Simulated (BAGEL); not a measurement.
# C5H6 (Cyclopropylacetylene) at B3LYP/def2-SVP (density fitting with cc-pvqz-jkfit)

Aim: the energy change on altering one bond length of C5H6 (Cyclopropylacetylene) at B3LYP/def2-SVP (density fitting with cc-pvqz-jkfit), from 2 runs. 

Program for the calculation: BAGEL 1.2.2.

1 further run of the same task is left out (set aside as unsound or not needed). Runs told in other sessions of the task aren't counted.

**What was measured.**

NIST CCCBDB quotes, for the gas: dipole moment 0.89 D.

The results are compared with them further down.

### 1 The molecule

The species is C5H6 (11 atoms), meant as a singlet with charge 0. As SMILES, `C#CC1CC1`. The shape is that of a PBE0-D4/def2-TZVP optimisation.

Bond lengths: C1–C2 1.202 Å, C2–C3 1.431 Å, C3–C4 1.509 Å, C3–C5 1.509 Å, C4–C5 1.490 Å, C1–H6 1.064 Å, C3–H7 1.085 Å, C4–H8 1.082 Å, C4–H9 1.082 Å, C5–H10 1.082 Å, C5–H11 1.082 Å. Some angles: C1–C2–C3 179.7°, C2–C3–C4 119.7°, C2–C3–C5 119.7°, C4–C3–C5 59.2°, C3–C4–C5 60.4°, C3–C5–C4 60.4°, C2–C1–H6 179.9°, C2–C3–H7 114.7°, C4–C3–H7 116.2°, C5–C3–H7 116.2°.

### 2 A single-point energy at B3LYP/def2-SVP (density fitting with cc-pvqz-jkfit)

File calc.json:

```json
{ "bagel" : [

{
  "title" : "molecule",
  "basis" : "svp",
  "df_basis" : "cc-pvqz-jkfit",
  "angstrom" : "true",
  "geometry" : [
    { "atom" : "C", "xyz" : [   -0.880050,    2.330670,    0.192200 ] },
    { "atom" : "C", "xyz" : [   -0.254180,    1.307990,    0.273320 ] },
    { "atom" : "C", "xyz" : [    0.486500,    0.087680,    0.365950 ] },
    { "atom" : "C", "xyz" : [   -0.242610,   -1.233110,    0.349850 ] },
    { "atom" : "C", "xyz" : [    0.570800,   -0.827780,   -0.830320 ] },
    { "atom" : "H", "xyz" : [   -1.432660,    3.237020,    0.121880 ] },
    { "atom" : "H", "xyz" : [    1.369910,    0.139390,    0.993060 ] },
    { "atom" : "H", "xyz" : [    0.137270,   -2.012830,    0.997560 ] },
    { "atom" : "H", "xyz" : [   -1.320260,   -1.192890,    0.263260 ] },
    { "atom" : "H", "xyz" : [    1.516390,   -1.325460,   -1.003400 ] },
    { "atom" : "H", "xyz" : [    0.048890,   -0.510660,   -1.723360 ] }
  ]
},
{ "title" : "ks", "xc_func" : "b3lyp", "charge" : 0 },
{ "title" : "print", "file" : "orbitals.molden", "orbitals" : "true" }

]}
```

Started as:

```console
$ BAGEL_NUM_THREADS=1 BAGEL calc.json > calc.out
```

Log:

```text
* using 1 threads per process

  ===============================================================
  ===============================================================

  *** Geometry ***

  { "atom" : "C", "xyz" : [     -1.663053,      4.404328,      0.363205 ] },
  { "atom" : "C", "xyz" : [     -0.480331,      2.471743,      0.516500 ] },
  { "atom" : "C", "xyz" : [      0.919352,      0.165691,      0.691545 ] },
  { "atom" : "C", "xyz" : [     -0.458466,     -2.330240,      0.661121 ] },
  { "atom" : "C", "xyz" : [      1.078656,     -1.564277,     -1.569077 ] },
  { "atom" : "H", "xyz" : [     -2.707335,      6.117081,      0.230320 ] },
  { "atom" : "H", "xyz" : [      2.588755,      0.263409,      1.876611 ] },
  { "atom" : "H", "xyz" : [      0.259403,     -3.803697,      1.885115 ] },
  { "atom" : "H", "xyz" : [     -2.494930,     -2.254235,      0.497489 ] },
  { "atom" : "H", "xyz" : [      2.865562,     -2.504756,     -1.896151 ] },
  { "atom" : "H", "xyz" : [      0.092389,     -0.965008,     -3.256678 ] },

  Number of auxiliary basis functions:      836

  Since a DF basis is specified, we compute 2- and 3-index integrals:
    o Being stored without compression. Storage requirement is 0.067 GB

  Number of basis functions:      100
  Number of electrons      :       36

    * METHOD: MOLECULE                             0.86

  *** Kohn-Sham DFT ***

    * Removing 21881 points whose weight is below 1.00e-10
    * Grid points: 142085

  === Nuclear Repulsion ===
   148.0693349678

       - DIIS with orbital gradients will be used.

  === KS iteration (b3lyp / svp) ===
      0       -157.44828331          0.14152652           0.58
      1       -140.72582804          0.15319895           0.56
      2       -150.10483229          0.15847844           0.57
      3       -183.81744507          0.08566010           0.58
      4       -191.33948348          0.06000933           0.56
      5       -193.02936249          0.03569497           0.55
      6       -192.94200937          0.03816404           0.56
      7       -193.44703293          0.02673154           0.56
      8       -193.87044003          0.00715939           0.57
      9       -193.89331580          0.00283752           0.59
     10       -193.89803392          0.00078181           0.55
     11       -193.89839606          0.00009947           0.59
     12       -193.89840196          0.00004959           0.58
     13       -193.89840338          0.00001304           0.57
     14       -193.89840346          0.00000447           0.58
     15       -193.89840347          0.00000336           0.56
     16       -193.89840347          0.00000034           0.56
     17       -193.89840347          0.00000007           0.57
     18       -193.89840347          0.00000003           0.57
     19       -193.89840347          0.00000001           0.57
    * SCF iteration converged.

    * Permanent dipole moment:
           (   -0.119199,     0.328098,     0.030335) a.u.

    * METHOD: KS                                  12.41

    * METHOD: PRINT                                0.03

  ===============================================================
```

It took 14 s on 1 thread of Arm Neoverse V1, shared host; peak memory 0.65 GiB.

### 3 The distorted shape at the same level

File input.json:

```json
{ "bagel": [

{
  "title": "molecule",
  "basis": "svp",
  "df_basis": "cc-pvqz-jkfit",
  "angstrom": true,
  "geometry": [
    { "atom": "C", "xyz": [   -1.472590,    3.306911,    0.118097 ] },
    { "atom": "C", "xyz": [   -0.846720,    2.284231,    0.199217 ] },
    { "atom": "C", "xyz": [    0.486500,    0.087680,    0.365950 ] },
    { "atom": "C", "xyz": [   -0.242610,   -1.233110,    0.349850 ] },
    { "atom": "C", "xyz": [    0.570800,   -0.827780,   -0.830320 ] },
    { "atom": "H", "xyz": [   -2.025200,    4.213261,    0.047777 ] },
    { "atom": "H", "xyz": [    1.369910,    0.139390,    0.993060 ] },
    { "atom": "H", "xyz": [    0.137270,   -2.012830,    0.997560 ] },
    { "atom": "H", "xyz": [   -1.320260,   -1.192890,    0.263260 ] },
    { "atom": "H", "xyz": [    1.516390,   -1.325460,   -1.003400 ] },
    { "atom": "H", "xyz": [    0.048890,   -0.510660,   -1.723360 ] }
  ]
},
{ "title": "ks", "xc_func": "b3lyp" },
{ "title": "print", "file": "orbitals.molden", "orbitals": true }

]}
```

Started as:

```console
$ BAGEL_NUM_THREADS=1 BAGEL input.json > input.out
```

Log:

```text
* using 1 threads per process

  ===============================================================
  ===============================================================

  *** Geometry ***

  { "atom" : "C", "xyz" : [     -2.782792,      6.249156,      0.223171 ] },
  { "atom" : "C", "xyz" : [     -1.600069,      4.316571,      0.376466 ] },
  { "atom" : "C", "xyz" : [      0.919352,      0.165691,      0.691545 ] },
  { "atom" : "C", "xyz" : [     -0.458466,     -2.330240,      0.661121 ] },
  { "atom" : "C", "xyz" : [      1.078656,     -1.564277,     -1.569077 ] },
  { "atom" : "H", "xyz" : [     -3.827073,      7.961909,      0.090285 ] },
  { "atom" : "H", "xyz" : [      2.588755,      0.263409,      1.876611 ] },
  { "atom" : "H", "xyz" : [      0.259403,     -3.803697,      1.885115 ] },
  { "atom" : "H", "xyz" : [     -2.494930,     -2.254235,      0.497489 ] },
  { "atom" : "H", "xyz" : [      2.865562,     -2.504756,     -1.896151 ] },
  { "atom" : "H", "xyz" : [      0.092389,     -0.965008,     -3.256678 ] },

  Number of auxiliary basis functions:      836

  Since a DF basis is specified, we compute 2- and 3-index integrals:
    o Being stored without compression. Storage requirement is 0.067 GB

  Number of basis functions:      100
  Number of electrons      :       36

    * METHOD: MOLECULE                             0.89

  *** Kohn-Sham DFT ***

    * Removing 20180 points whose weight is below 1.00e-10
    * Grid points: 143786

  === Nuclear Repulsion ===
   130.2812654056

       - DIIS with orbital gradients will be used.

  === KS iteration (b3lyp / svp) ===
      0       -146.90142602          0.12339520           0.61
      1       -100.80620280          0.10393480           0.62
      2        -95.79050744          0.16361376           0.61
      3       -155.79132843          0.11988577           0.59
      4       -160.28281620          0.11040984           0.60
      5       -160.13653089          0.10952488           0.59
      6       -161.67390793          0.10638955           0.60
      7        -79.29523090          0.11953635           0.59
      8       -168.74278299          0.07773872           0.60
      9       -191.68586418          0.05082546           0.63
[... 16 lines of this table left out ...]
     26       -193.72319938          0.00000003           0.59
     27       -193.72319938          0.00000001           0.60
     28       -193.72319938          0.00000001           0.62
     29       -193.72319938          0.00000000           0.61
    * SCF iteration converged.

    * Permanent dipole moment:
           (   -0.527626,     1.324253,     0.090161) a.u.

    * METHOD: KS                                  19.20

    * METHOD: PRINT                                0.03

  ===============================================================
```

Run time: 20 s. Hardware: 1 thread of Arm Neoverse V1, shared host; peak memory 0.66 GiB.

### 4 Summary of results

At B3LYP/def2-SVP (density fitting with cc-pvqz-jkfit):

```
                                                         quantity          value
                                        first shape: total energy  -193.89840 Eh
                                       first shape: dipole moment         0.89 D
                                         first shape: HOMO energy       -6.87 eV
                                         first shape: LUMO energy        0.97 eV
                                       first shape: HOMO–LUMO gap        7.84 eV
                                    distorted shape: total energy  -193.72320 Eh
                                   distorted shape: dipole moment         3.63 D
                                     distorted shape: HOMO energy       -7.00 eV
                                     distorted shape: LUMO energy       -3.53 eV
                                   distorted shape: HOMO–LUMO gap        3.47 eV
energy change with the C2–C3 bond stretched from 1.431 to 2.575 Å       4.768 eV
```

**Reading.** One bond (distorted shape) is far stretched, which a spin-restricted single reference describes badly; a broken-symmetry solution may lie lower. With the C2–C3 bond stretched from 1.431 to 2.575 Å the energy rises by 4.77 eV (460 kJ/mol). The first shape isn't relaxed at this level, so the change isn't measured from a minimum. A restricted reference can't describe the breaking bond well at this length. The measured dipole moment is 0.89 D (NIST CCCBDB); the computed value is within 0.01 D.
